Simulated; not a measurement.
**SiH₃+ (singlet): trial inputs and their diagnosis**

3 inputs are run for SiH₃+ (singlet) as typed; the log has to tell whether the result can be used and what must change.

Computed with an electronic-structure code, Gaussian basis. Level: the settings change from run to run.

15 further runs of the same task are left out: 2 for a known fault of the program, 3 that didn't finish, 10 set aside as unsound or not needed.

## (1) The geometry

The geometry is a PBE0/def2-TZVP stationary point (not a proven minimum) of the parent state, kept for this charge and spin.

4 atoms, charge 1, spin multiplicity 1.

Atoms are counted from 1 here; the program's logs count them from 0.

Bond lengths: Si1–H2 1.492 Å, Si1–H3 1.694 Å, Si1–H4 1.694 Å. Angles: H2–Si1–H3 105.3°, H2–Si1–H4 105.3°, H3–Si1–H4 30.1°.

Coordinates:

```xyz
4
charge 1, multiplicity 1
Si    0.00000    0.06765   -0.07871
H     0.00000   -1.22550   -0.82344
H     0.43932   -0.32976    1.50834
H    -0.43932   -0.32976    1.50834
```

## (2) Try 1

File in.yaml:

```yaml
crystal:
  periodic: [false, false, false]
  atoms:
    - {symbol: Si, position_ang: [0.000000, 0.067650, -0.078712]}
    - {symbol: H, position_ang: [0.000000, -1.225497, -0.823444]}
    - {symbol: H, position_ang: [0.439321, -0.329762, 1.508342]}
    - {symbol: H, position_ang: [-0.439321, -0.329762, 1.508342]}
basis:
  gaussian: {orbitals: "6-31G*"}
total_charge: 1
magnetization: {spin_polarized: false, initial_magnetization: 1}
correlation: {method: ccsdt, electrons: outside_noble_gas, diis_vectors: 2}
output: {forces: true}
```

Launch:

```bash
dft run in.yaml --threads 1 --pin off --events-out ev --progress --plain --max-ram 2393MiB
```

Log:

```text
Error: a molecule whose nuclei and cores have a total charge of 17 cannot have a net charge of 1 together with 1 unpaired electrons
```

Wall time 0.03 s (1 thread of Arm Neoverse V2, shared host).

**Diagnosis.** The run was refused. The number of unpaired electrons doesn't fit the electron count. Fix: make charge and initial_magnetization agree.

## (3) Try 2

File in.yaml:

```yaml
crystal:
  periodic: [false, false, false]
  atoms:
    - {symbol: Si, position_ang: [0.000000, 0.067650, -0.078712]}
    - {symbol: H, position_ang: [0.000000, -1.225497, -0.823444]}
    - {symbol: H, position_ang: [0.439321, -0.329762, 1.508342]}
    - {symbol: H, position_ang: [-0.439321, -0.329762, 1.508342]}
basis:
  gaussian: {orbitals: cc-pVTZ}
total_charge: 1
magnetization: {spin_polarized: false, initial_magnetization: 1}
correlation: {method: bccd_t, electrons: outside_noble_gas}
scf: {omitted_lower_state_checks: [cluster_reference]}
output: {forces: true}
```

The command is unchanged.

Log:

```text
Error: a molecule whose nuclei and cores have a total charge of 17 cannot have a net charge of 1 together with 1 unpaired electrons
```

Wall time 0.03 s (1 thread of Arm Neoverse V2, shared host).

**Diagnosis.** The run was refused. The number of unpaired electrons doesn't fit the electron count. Cure: make charge and initial_magnetization agree.

## (4) Try 3

File in.yaml:

```yaml
crystal:
  periodic: [false, false, false]
  atoms:
    - {symbol: Si, position_ang: [0.000000, 0.067650, -0.078712]}
    - {symbol: H, position_ang: [0.000000, -1.225497, -0.823444]}
    - {symbol: H, position_ang: [0.439321, -0.329762, 1.508342]}
    - {symbol: H, position_ang: [-0.439321, -0.329762, 1.508342]}
basis:
  gaussian: {orbitals: def2-mTZVP}
total_charge: 1
magnetization: {spin_polarized: false, initial_magnetization: 4}
correlation: {method: ccsdt_q_b, electrons: outside_noble_gas}
output: {forces: true}
```

Same command.

Log:

```text
Functional definition: HF
  name "HF"
  cite "Fock, Z. Phys. 61, 126 (1930) doi:10.1007/BF01340294"
  parent pbe
  exchange = exact_x
  correlation = 0
505 factors; integrals over basis functions are off by at most 2.3e-7 eV
mean field evaluation 1: about -7888.1562 eV, gradient 9.1e0 eV
mean field evaluation 2: about -7888.1575 eV, gradient 9.1e0 eV
mean field evaluation 4: about -7889.5145 eV, gradient 1.9e0 eV
mean field evaluation 8: about -7889.6241 eV, gradient 2.5e-3 eV
mean field evaluation 16: about -7889.6230 eV, gradient 1.9e-1 eV
mean field evaluation 32: about -7888.2711 eV, gradient 2.3e-2 eV
mean field evaluation 64: about -7887.3556 eV, gradient 2.0e-2 eV
mean field -7889.62408881 eV, -289.9383374846 hartree, gradient 2.9e-6 eV, S^2 6.000000; 4 other end points of the search recorded, 0 dependent functions left out
mean field evaluation 96: about -7888.8517 eV, gradient 4.1e0 eV
determinant -7889.62408881 eV, -289.9383374846 hartree, with singles and doubles -7891.22880146 eV, -289.9973095867 hartree
determinant -7888.27114508 eV, -289.8886177196 hartree, with singles and doubles -7889.78255374 eV, -289.9441609633 hartree
determinant -7887.35560340 eV, -289.8549721832 hartree, with singles and doubles -7889.13664796 eV, -289.9204243638 hartree
5 core orbitals not correlated: weight in the atoms' cores, before any rotation towards them, 1.000 or more for the frozen orbitals, at most 0.000 for the correlated occupied ones
reference -7889.62408881 eV, -289.9383374846 hartree; 5, 1 occupied and 21, 25 virtual orbitals, 505 factors
second order -1.13329344 eV of doubles, -0.02480936 eV of singles
cycle   1  -1.43386561 eV  change   -2.8e-1 eV  update   5.1e-2
cycle   2  -1.61523763 eV  change   -1.8e-1 eV  update   2.8e-2
cycle   3  -1.64982754 eV  change   -3.5e-2 eV  update   1.6e-2
cycle   4  -1.66960219 eV  change   -2.0e-2 eV  update   8.9e-3
cycle   5  -1.67497948 eV  change   -5.4e-3 eV  update   3.6e-3
cycle   6  -1.67543394 eV  change   -4.5e-4 eV  update   1.4e-3
cycle   7  -1.67591793 eV  change   -4.8e-4 eV  update   8.3e-4
cycle   8  -1.67641027 eV  change   -4.9e-4 eV  update   4.6e-4
cycle   9  -1.67610702 eV  change    3.0e-4 eV  update   2.5e-4
cycle  10  -1.67620180 eV  change   -9.5e-5 eV  update   1.4e-4
cycle  11  -1.67620939 eV  change   -7.6e-6 eV  update   6.9e-5
cycle  12  -1.67619516 eV  change    1.4e-5 eV  update   2.9e-5
cycle  13  -1.67617030 eV  change    2.5e-5 eV  update   1.1e-5
cycle  14  -1.67616640 eV  change    3.9e-6 eV  update   3.6e-6
cycle  15  -1.67616926 eV  change   -2.9e-6 eV  update   1.8e-6
cycle  16  -1.67617085 eV  change   -1.6e-6 eV  update   7.8e-7
cycle  17  -1.67617113 eV  change   -2.8e-7 eV  update   3.9e-7
perturbative correction -0.00073893 eV, -0.0000271553 hartree
the calculation of the forces begins
Total energy: -7891.30099888 eV, -289.9999627927 hartree
Atom 0 at     0.000000     0.067650    -0.078712 Å, force     0.000000     4.803122    -3.088266 eV/Å
Atom 1 at     0.000000    -1.225497    -0.823444 Å, force    -0.000000    -3.621094    -2.286520 eV/Å
Atom 2 at     0.439321    -0.329762     1.508342 Å, force    -0.174934    -0.591014     2.687393 eV/Å
Atom 3 at    -0.439321    -0.329762     1.508342 Å, force     0.174934    -0.591014     2.687393 eV/Å
Dipole moment:    -0.000000    -0.393637     0.098921 e Å
```

Wall time 11 s (1 thread of Arm Neoverse V2, shared host).

Diagnosis: The run converged, which proves nothing about the input. Far too many unpaired electrons are asked for. Its energy belongs to the state of multiplicity 5, not to the singlet that was meant. To mend it, set initial_magnetization to that of the wanted state.

## (5) How the runs ended

```csv
try,level,ended,cause,time
1,CCSDT on ROHF/6-31G*,refused,the number of unpaired electrons doesn't fit the electron count,0.03 s
2,BCCD(T) on ROHF/cc-pVTZ,refused,the number of unpaired electrons doesn't fit the electron count,0.03 s
3,CCSDT(Q)/B on ROHF/def2-mTZVP,converged,far too many unpaired electrons are asked for,11 s
```

2 refused, 1 converged. The input that converges on a wrong geometry or spin is the dangerous one: no error points at it, so geometry and ⟨S²⟩ have to be checked.
